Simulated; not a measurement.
# CHSi2+ (quintet): correlated methods under varied settings

Aim: run CHSi2+ (quintet) at one geometry under a spread of methods and options, and see what each costs and gives.

The runs use an electronic-structure code, Gaussian basis; the settings change from run to run.

27 further runs of the same task are left out: 1 for a known fault of the program, 11 that didn't finish, 15 set aside as unsound or not needed.

**1. The system**

The geometry is a PBE0/def2-TZVP stationary point (not a proven minimum) of the parent state, kept for this charge and spin.

4 atoms, charge 1, spin multiplicity 5.

Atoms are counted from 1 here; the program's logs count them from 0.

Bond lengths: C1–Si2 1.685 Å, C1–H4 1.075 Å, Si2–Si3 2.242 Å. Angles: Si2–C1–H4 180.0°, C1–Si2–Si3 180.0°.

**2. NEVPT4(SD)(6,8)/6-31G**

The input, in.yaml:

```yaml
crystal:
  periodic: [false, false, false]
  atoms:
    - {symbol: C, position_ang: [0.000000, 0.000000, 1.134195]}
    - {symbol: Si, position_ang: [0.000000, 0.000000, -0.550583]}
    - {symbol: Si, position_ang: [0.000000, 0.000000, -2.792583]}
    - {symbol: H, position_ang: [0.000000, 0.000000, 2.208970]}
basis:
  gaussian: {orbitals: 6-31G, fitting: {mean_field: def2-universal-jkfit}, point_charges: [{charge: 1.00, position_ang: [4.551, -0.210, 0.017]}]}
total_charge: 1
magnetization: {spin_polarized: false, initial_magnetization: 4}
correlation: {method: fic_nevpt4_sd, electrons: outside_noble_gas, active_space: {window: {electrons: 6, orbitals: 8}, states: [{multiplicity: 5, weights: [0.5, 0.5]}, {multiplicity: 7, weights: [1]}], root: 1}}
```

Command:

```
> dft run in.yaml --threads 1 --pin off --events-out ev --progress --plain --max-ram 2393MiB
```

Standard output:

```text
Functional definition: HF
  name "HF"
  cite "Fock, Z. Phys. 61, 126 (1930) doi:10.1007/BF01340294"
  parent pbe
  exchange = exact_x
  correlation = 0
349 factors; integrals over basis functions are off by at most 2.9e-2 eV
mean field evaluation 1: about -16744.8430 eV, gradient 3.0e1 eV
mean field evaluation 2: about -16735.0129 eV, gradient 5.1e1 eV
mean field evaluation 4: about -16751.0545 eV, gradient 3.5e0 eV
mean field evaluation 8: about -16751.2130 eV, gradient 7.7e-1 eV
mean field evaluation 16: about -16752.2882 eV, gradient 1.9e-3 eV
mean field evaluation 32: about -16752.2616 eV, gradient 3.6e-1 eV
mean field evaluation 64: about -16749.9158 eV, gradient 3.3e0 eV
mean field evaluation 96: about -16751.3553 eV, gradient 2.1e0 eV
mean field -16752.28816216 eV, -615.6352348508 hartree, gradient 8.7e-7 eV, S^2 6.000000; 13 other end points of the search recorded, 0 dependent functions left out
reference -16752.28816216 eV, -615.6352348508 hartree; 19, 15 occupied and 18, 22 virtual orbitals, 349 factors
state -16753.35192218 eV, -615.6743273104 hartree
state -16753.02037253 eV, -615.6621430855 hartree
state -16753.35192218 eV, -615.6743273104 hartree; corrected -16756.55319180 eV, -615.7919717991 hartree
state -16753.02037253 eV, -615.6621430855 hartree; corrected -16756.39062049 eV, -615.7859974137 hartree
state -16749.99472724 eV, -615.5509526719 hartree
state -16749.99472724 eV, -615.5509526719 hartree; corrected -16753.17389061 eV, -615.6677847707 hartree
Total energy: -16756.39062049 eV, -615.7859974137 hartree
```

Run time: 4.6 s. Hardware: 1 thread of Arm Neoverse V2, shared host; peak memory 0.27 GiB.

From the report: 448 determinants; active occupations (of the averaged states) 1.23, 1.21, 0.99, 0.97, 0.97, 0.57, 0.04, 0.02.

**3. CCSD(T) on ROHF/cc-pVDZ**

The input, in.yaml:

```yaml
crystal:
  periodic: [false, false, false]
  atoms:
    - {symbol: C, position_ang: [0.000000, 0.000000, 1.134195]}
    - {symbol: Si, position_ang: [0.000000, 0.000000, -0.550583]}
    - {symbol: Si, position_ang: [0.000000, 0.000000, -2.792583]}
    - {symbol: H, position_ang: [0.000000, 0.000000, 2.208970]}
basis:
  gaussian: {orbitals: cc-pVDZ, fitting: {mean_field: def2-universal-jkfit}}
total_charge: 1
magnetization: {spin_polarized: false, initial_magnetization: 4}
correlation: {method: ccsd_t, electrons: outside_noble_gas}
accuracy: high
scf: {omitted_lower_state_checks: [cluster_reference]}
```

Launched as before.

Standard output, shortened:

```text
Functional definition: HF
  name "HF"
  cite "Fock, Z. Phys. 61, 126 (1930) doi:10.1007/BF01340294"
  parent pbe
[...]
349 factors; integrals over basis functions are off by at most 2.2e-1 eV
[...]
mean field -16758.16065158 eV, -615.8510448562 hartree, gradient 4.4e-8 eV, S^2 6.000000; 8 other end points of the search recorded, 0 dependent functions left out
11 core orbitals not correlated: weight in the atoms' cores, before any rotation towards them, 1.000 or more for the frozen orbitals, at most 0.000 for the correlated occupied ones
reference -16758.16065158 eV, -615.8510448562 hartree; 8, 4 occupied and 36, 40 virtual orbitals, 349 factors
second order -5.55627077 eV of doubles, -0.14961138 eV of singles
cycle   1  -6.55517296 eV  change   -8.4e-1 eV  update   8.4e-2
[...]
cycle  24  -6.89536915 eV  change   4.4e-10 eV  update   1.4e-9
perturbative correction -0.27076549 eV, -0.0099504482 hartree
Total energy: -16765.32678622 eV, -616.1143954469 hartree
Checks for a lower state left out: cluster_reference
```

Run time: 2.7 s. Hardware: 1 thread of Arm Neoverse V2, shared host.

From the report: correlation -7.1661 eV; T1 0.027; largest double amplitude 0.09.

**4. CCSDT(Q)/B on ROHF/STO-3G**

The input, in.yaml:

```yaml
crystal:
  periodic: [false, false, false]
  atoms:
    - {symbol: C, position_ang: [0.000000, 0.000000, 1.134195]}
    - {symbol: Si, position_ang: [0.000000, 0.000000, -0.550583]}
    - {symbol: Si, position_ang: [0.000000, 0.000000, -2.792583]}
    - {symbol: H, position_ang: [0.000000, 0.000000, 2.208970]}
basis:
  gaussian: {orbitals: STO-3G}
total_charge: 1
magnetization: {spin_polarized: false, initial_magnetization: 4}
correlation: {method: ccsdt_q_b, electrons: valence}
```

The command is unchanged.

Standard output, shortened:

```text
Functional definition: HF
  name "HF"
  cite "Fock, Z. Phys. 61, 126 (1930) doi:10.1007/BF01340294"
  parent pbe
[...]
401 factors; integrals over basis functions are off by at most 3.0e-8 eV
[...]
mean field -16565.07362428 eV, -608.7552274823 hartree, gradient 1.2e-6 eV, S^2 6.000000; 11 other end points of the search recorded, 0 dependent functions left out
[...]
determinant -16565.07362428 eV, -608.7552274823 hartree, with singles and doubles -16568.46662259 eV, -608.8799178700 hartree
determinant -16564.94065726 eV, -608.7503410341 hartree, with singles and doubles -16568.46921182 eV, -608.8800130225 hartree
determinant -16563.82981632 eV, -608.7095183827 hartree, with singles and doubles -16567.96006497 eV, -608.8613022208 hartree
determinant -16563.68249224 eV, -608.7041043226 hartree, with singles and doubles -16566.41730421 eV, -608.8046068089 hartree
determinant -16561.97021205 eV, -608.6411791863 hartree, with singles and doubles -16565.32903040 eV, -608.7646134838 hartree
determinant -16565.07362428 eV, -608.7552274823 hartree, with singles and doubles -16568.46035541 eV, -608.8796875555 hartree
determinant -16564.94065726 eV, -608.7503410341 hartree, with singles and doubles -16568.46899249 eV, -608.8800049624 hartree
determinant -16563.82981632 eV, -608.7095183827 hartree, with singles and doubles -16567.97049132 eV, -608.8616853823 hartree
11 core orbitals not correlated: weight in the atoms' cores, before any rotation towards them, 0.999 or more for the frozen orbitals, at most 0.000 for the correlated occupied ones
reference -16564.94065726 eV, -608.7503410341 hartree; 8, 4 occupied and 5, 9 virtual orbitals, 401 factors
second order -2.39611340 eV of doubles, -0.14320529 eV of singles
cycle   1  -3.09517470 eV  change   -6.3e-1 eV  update   1.0e-1
[...]
cycle  20  -3.70479810 eV  change   -6.7e-7 eV  update   8.0e-7
perturbative correction -0.01499287 eV, -0.0005509777 hartree
WARN: these amplitudes may be one of several solutions (largest doubles amplitude 0.22, level shift 0.53 eV)
Total energy: -16568.66044822 eV, -608.8870408308 hartree
```

It took 3.6 s on 1 thread of Arm Neoverse V2, shared host.

From the report: correlation -3.7198 eV; T1 0.034; largest double amplitude 0.22. The report flags that the cluster equations may have other roots.

**5. HF/STO-3G**

Changes to in.yaml since step 4:

```diff
@@ -10,3 +10,4 @@
 total_charge: 1
-magnetization: {spin_polarized: false, initial_magnetization: 4}
-correlation: {method: ccsdt_q_b, electrons: valence}
+magnetization: {spin_polarized: true, initial_magnetization: 4}
+hamiltonian: {xc: hf}
+output: {forces: true, orbitals: {seedname: orbitals}}
```

Launched as before.

Standard output, shortened:

```text
Functional definition: HF
  name "HF"
  cite "Fock, Z. Phys. 61, 126 (1930) doi:10.1007/BF01340294"
  parent pbe
[...]
263 factors; integrals over basis functions are off by at most 4.0e-5 eV
[...]
mean field -16565.41502296 eV, -608.7677736523 hartree, gradient 4.5e-5 eV, S^2 6.069774; 8 other end points of the search recorded, 0 dependent functions left out
[...]
reference -16565.41502296 eV, -608.7677736523 hartree; 19, 15 occupied and 5, 9 virtual orbitals, 263 factors
Total energy: -16565.41502296 eV, -608.7677736523 hartree
Atom 0 at     0.000000     0.000000     1.134195 Å, force     0.000000    -0.000000     4.836898 eV/Å
Atom 1 at     0.000000     0.000000    -0.550583 Å, force    -0.000000     0.000000    -5.003326 eV/Å
Atom 2 at     0.000000     0.000000    -2.792583 Å, force    -0.000000    -0.000000    -0.128624 eV/Å
Atom 3 at     0.000000     0.000000     2.208970 Å, force     0.000000     0.000000     0.295052 eV/Å
Dipole moment:     0.000000    -0.000000    -0.052947 e Å
```

Run time: 0.48 s. Hardware: 1 thread of Arm Neoverse V2, shared host.

From the report: ⟨S²⟩ of the determinant 6.070 (pure quintet: 6.00).

**6. BCCD(T) on UHF/cc-pVDZ**

Changes to in.yaml since step 5:

```diff
@@ -8,6 +8,5 @@
 basis:
-  gaussian: {orbitals: STO-3G}
+  gaussian: {orbitals: cc-pVDZ}
 total_charge: 1
 magnetization: {spin_polarized: true, initial_magnetization: 4}
-hamiltonian: {xc: hf}
-output: {forces: true, orbitals: {seedname: orbitals}}
+correlation: {method: bccd_t, electrons: outside_noble_gas}
```

Launched as before.

Standard output, shortened:

```text
Functional definition: HF
  name "HF"
  cite "Fock, Z. Phys. 61, 126 (1930) doi:10.1007/BF01340294"
  parent pbe
[...]
547 factors; integrals over basis functions are off by at most 9.3e-4 eV
[...]
mean field -16758.51148561 eV, -615.8639377690 hartree, gradient 9.2e-6 eV, S^2 6.095157; 11 other end points of the search recorded, 0 dependent functions left out
determinant -16758.51148561 eV, -615.8639377690 hartree, with singles and doubles -16765.06305660 eV, -616.1047035621 hartree
determinant -16757.44349330 eV, -615.8246897755 hartree, with singles and doubles -16764.05827804 eV, -616.0677786311 hartree
determinant -16755.88280987 eV, -615.7673357176 hartree, with singles and doubles -16762.19631891 eV, -615.9993528951 hartree
determinant -16755.40549992 eV, -615.7497949004 hartree, with singles and doubles -16762.20097832 eV, -615.9995241255 hartree
11 core orbitals not correlated: weight in the atoms' cores, before any rotation towards them, 1.000 or more for the frozen orbitals, at most 0.000 for the correlated occupied ones
reference -16758.51148561 eV, -615.8639377690 hartree; 8, 4 occupied and 36, 40 virtual orbitals, 547 factors
second order -5.32864986 eV of doubles, -0.00000000 eV of singles
cycle   1  -6.54262252 eV  change    8.9e-3 eV  update   7.9e-3
[...]
cycle   9  -6.54043212 eV  change   -3.4e-6 eV  update   1.0e-5
perturbative correction -0.27595621 eV, -0.0101412037 hartree
Total energy: -16765.32787393 eV, -616.1144354196 hartree
```

Run time: 10 s. Hardware: 1 thread of Arm Neoverse V2, shared host.

From the report: ⟨S²⟩ of the determinant 6.095 (pure quintet: 6.00); correlation -6.8164 eV; largest double amplitude 0.09.

**7. CCSD(T) on UHF/6-31G***

Changes to in.yaml since step 6:

```diff
@@ -8,5 +8,5 @@
 basis:
-  gaussian: {orbitals: cc-pVDZ}
+  gaussian: {orbitals: "6-31G*"}
 total_charge: 1
 magnetization: {spin_polarized: true, initial_magnetization: 4}
-correlation: {method: bccd_t, electrons: outside_noble_gas}
+correlation: {method: ccsd_t, electrons: valence}
```

Launched as before.

Standard output, shortened:

```text
Functional definition: HF
  name "HF"
  cite "Fock, Z. Phys. 61, 126 (1930) doi:10.1007/BF01340294"
  parent pbe
[...]
508 factors; integrals over basis functions are off by at most 1.0e-3 eV
[...]
mean field -16757.30532305 eV, -615.8196121127 hartree, gradient 1.5e-6 eV, S^2 6.103194; 10 other end points of the search recorded, 0 dependent functions left out
determinant -16757.30532305 eV, -615.8196121127 hartree, with singles and doubles -16763.59177639 eV, -616.0506350118 hartree
determinant -16756.45756254 eV, -615.7884574884 hartree, with singles and doubles -16762.67071923 eV, -616.0167867854 hartree
determinant -16754.88912320 eV, -615.7308184059 hartree, with singles and doubles -16760.86512645 eV, -615.9504324745 hartree
determinant -16754.44063723 eV, -615.7143368505 hartree, with singles and doubles -16760.94398484 eV, -615.9533304669 hartree
11 core orbitals not correlated: weight in the atoms' cores, before any rotation towards them, 1.000 or more for the frozen orbitals, at most 0.000 for the correlated occupied ones
reference -16757.30532305 eV, -615.8196121127 hartree; 8, 4 occupied and 36, 40 virtual orbitals, 508 factors
second order -5.12561756 eV of doubles, -0.00000000 eV of singles
cycle   1  -6.28668056 eV  change   -2.3e-4 eV  update   1.3e-3
[...]
cycle   7  -6.28727017 eV  change   -2.5e-6 eV  update   1.1e-5
perturbative correction -0.25622098 eV, -0.0094159473 hartree
Total energy: -16763.84881420 eV, -616.0600809772 hartree
```

Run time: 8 s. Hardware: 1 thread of Arm Neoverse V2, shared host.

From the report: ⟨S²⟩ of the determinant 6.103 (pure quintet: 6.00); correlation -6.5435 eV; T1 0.026; largest double amplitude 0.10.

**8. BCCD on ROHF/cc-pVDZ**

Changes to in.yaml since step 7:

```diff
@@ -8,5 +8,5 @@
 basis:
-  gaussian: {orbitals: "6-31G*"}
+  gaussian: {orbitals: cc-pVDZ}
 total_charge: 1
-magnetization: {spin_polarized: true, initial_magnetization: 4}
-correlation: {method: ccsd_t, electrons: valence}
+magnetization: {spin_polarized: false, initial_magnetization: 4}
+correlation: {method: bccd, electrons: outside_noble_gas, diis_vectors: 1}
```

Same command.

Standard output, shortened:

```text
Functional definition: HF
  name "HF"
  cite "Fock, Z. Phys. 61, 126 (1930) doi:10.1007/BF01340294"
  parent pbe
[...]
547 factors; integrals over basis functions are off by at most 9.3e-4 eV
[...]
mean field -16758.16249882 eV, -615.8511127410 hartree, gradient 1.4e-6 eV, S^2 6.000000; 10 other end points of the search recorded, 0 dependent functions left out
[...]
determinant -16758.16249882 eV, -615.8511127410 hartree, with singles and doubles -16765.05644354 eV, -616.1044605366 hartree
determinant -16756.90370494 eV, -615.8048529191 hartree, with singles and doubles -16764.04455140 eV, -616.0672741865 hartree
determinant -16755.38155616 eV, -615.7489149834 hartree, with singles and doubles -16762.18909529 eV, -615.9990874322 hartree
determinant -16755.14157617 eV, -615.7400958813 hartree, with singles and doubles -16762.19201403 eV, -615.9991946939 hartree
11 core orbitals not correlated: weight in the atoms' cores, before any rotation towards them, 1.000 or more for the frozen orbitals, at most 0.000 for the correlated occupied ones
reference -16758.16249882 eV, -615.8511127410 hartree; 8, 4 occupied and 36, 40 virtual orbitals, 547 factors
second order -5.55591450 eV of doubles, -0.14956904 eV of singles
cycle   1  -6.89234902 eV  change    1.6e-3 eV  update   7.9e-3
[...]
cycle  15  -6.88832388 eV  change    1.3e-6 eV  update   1.2e-5
Total energy: -16765.05082269 eV, -616.1042539744 hartree
```

It took 8 s on 1 thread of Arm Neoverse V2, shared host.

From the report: correlation -6.8883 eV; largest double amplitude 0.09.

**9. NEVPT4(SD)(10,8)/STO-3G**

Changes to in.yaml since step 8:

```diff
@@ -8,5 +8,5 @@
 basis:
-  gaussian: {orbitals: cc-pVDZ}
+  gaussian: {orbitals: STO-3G}
 total_charge: 1
 magnetization: {spin_polarized: false, initial_magnetization: 4}
-correlation: {method: bccd, electrons: outside_noble_gas, diis_vectors: 1}
+correlation: {method: fic_nevpt4_sd, electrons: all, active_space: {window: {electrons: 10, orbitals: 8}}}
```

The command is unchanged.

Standard output, shortened:

```text
Functional definition: HF
  name "HF"
  cite "Fock, Z. Phys. 61, 126 (1930) doi:10.1007/BF01340294"
  parent pbe
[...]
263 factors; integrals over basis functions are off by at most 4.0e-5 eV
[...]
mean field -16565.07352058 eV, -608.7552236713 hartree, gradient 1.4e-6 eV, S^2 6.000000; 9 other end points of the search recorded, 0 dependent functions left out
reference -16565.07352058 eV, -608.7552236713 hartree; 19, 15 occupied and 5, 9 virtual orbitals, 263 factors
state -16565.77821032 eV, -608.7811205413 hartree
state -16565.77821032 eV, -608.7811205413 hartree; corrected -16568.11386374 eV, -608.8669542216 hartree
state -16565.68336860 eV, -608.7776351726 hartree
state -16565.68336860 eV, -608.7776351726 hartree; corrected -16568.15930289 eV, -608.8686240794 hartree
state -16565.68336860 eV, -608.7776351726 hartree; corrected -16568.15930289 eV, -608.8686240794 hartree
WARN: the results are in doubt because another end's mean lies 0.095 eV lower, and its corrected mean 0.045 eV higher
Total energy: -16568.15930289 eV, -608.8686240794 hartree
In doubt: another end's mean lies 0.095 eV lower, and its corrected mean 0.045 eV higher
```

It took 7 s on 1 thread of Arm Neoverse V2, shared host.

From the report: 104 determinants; active occupations 2.00, 1.99, 1.98, 1.00, 1.00, 1.00, 1.00, 0.03. Mind the lines of doubt at the end of the log.

**10. BCCD on ROHF/cc-pVDZ**

Changes to in.yaml since step 9:

```diff
@@ -8,5 +8,5 @@
 basis:
-  gaussian: {orbitals: STO-3G}
+  gaussian: {orbitals: cc-pVDZ}
 total_charge: 1
 magnetization: {spin_polarized: false, initial_magnetization: 4}
-correlation: {method: fic_nevpt4_sd, electrons: all, active_space: {window: {electrons: 10, orbitals: 8}}}
+correlation: {method: bccd, electrons: valence}
```

Launched as before.

Standard output, shortened:

```text
Functional definition: HF
  name "HF"
  cite "Fock, Z. Phys. 61, 126 (1930) doi:10.1007/BF01340294"
  parent pbe
[...]
547 factors; integrals over basis functions are off by at most 9.3e-4 eV
[...]
mean field -16758.16249882 eV, -615.8511127410 hartree, gradient 1.4e-6 eV, S^2 6.000000; 10 other end points of the search recorded, 0 dependent functions left out
[...]
determinant -16758.16249882 eV, -615.8511127410 hartree, with singles and doubles -16765.05644354 eV, -616.1044605366 hartree
determinant -16756.90370494 eV, -615.8048529191 hartree, with singles and doubles -16764.04455140 eV, -616.0672741865 hartree
determinant -16755.38155616 eV, -615.7489149834 hartree, with singles and doubles -16762.18909529 eV, -615.9990874322 hartree
determinant -16755.14157617 eV, -615.7400958813 hartree, with singles and doubles -16762.19201403 eV, -615.9991946939 hartree
11 core orbitals not correlated: weight in the atoms' cores, before any rotation towards them, 1.000 or more for the frozen orbitals, at most 0.000 for the correlated occupied ones
reference -16758.16249882 eV, -615.8511127410 hartree; 8, 4 occupied and 36, 40 virtual orbitals, 547 factors
second order -5.55591450 eV of doubles, -0.14956904 eV of singles
cycle   1  -6.89234902 eV  change    1.6e-3 eV  update   7.9e-3
[...]
cycle   9  -6.88831878 eV  change    5.4e-7 eV  update   9.0e-6
Total energy: -16765.05081760 eV, -616.1042537871 hartree
```

It took 8 s on 1 thread of Arm Neoverse V2, shared host.

From the report: correlation -6.8883 eV; largest double amplitude 0.09.

**11. The runs in one table**

Where basis and cores are those of an earlier RCCSDT(Q)/cc-pVDZ run (-16765.4070 eV), and the state is the same kind, the miss against it is given. † marks a result that the program doubts.

| level | correlated | functions | energy (eV) | from RCCSDT(Q) (meV) | time |
| --- | --- | --- | --- | --- | --- |
| NEVPT4(SD)(6,8)/6-31G (excited root 1 of an average, beside a point charge) | outside noble gas | 37 | -16756.3906 |  | 4.6 s |
| CCSD(T) on ROHF/cc-pVDZ | outside noble gas | 55 | -16765.3268 | 80.2 | 2.7 s |
| CCSDT(Q)/B on ROHF/STO-3G † | valence | 24 | -16568.6604 |  | 3.6 s |
| HF/STO-3G |  | 24 | -16565.4150 |  | 0.48 s |
| BCCD(T) on UHF/cc-pVDZ | outside noble gas | 55 | -16765.3279 | 79.2 | 10 s |
| CCSD(T) on UHF/6-31G* | valence | 55 | -16763.8488 |  | 8 s |
| BCCD on ROHF/cc-pVDZ | outside noble gas | 55 | -16765.0508 | 356.2 | 8 s |
| NEVPT4(SD)(10,8)/STO-3G † | all | 24 | -16568.1593 |  | 7 s |
| BCCD on ROHF/cc-pVDZ | valence | 55 | -16765.0508 | 356.2 | 8 s |

**12. Summary of results**

```
quantity                         value
    runs                             9
quickest             HF/STO-3G, 0.48 s
 slowest  BCCD(T) on UHF/cc-pVDZ, 10 s
```

**Reading.** Total energies in different bases, with other cores or another treatment of relativity can't be set against each other. BCCD(T) on UHF/cc-pVDZ took 21 times as long as HF/STO-3G; the jobs differ in more than the method. Among the correlated runs with a miss given, it spans +79 to +356 meV.
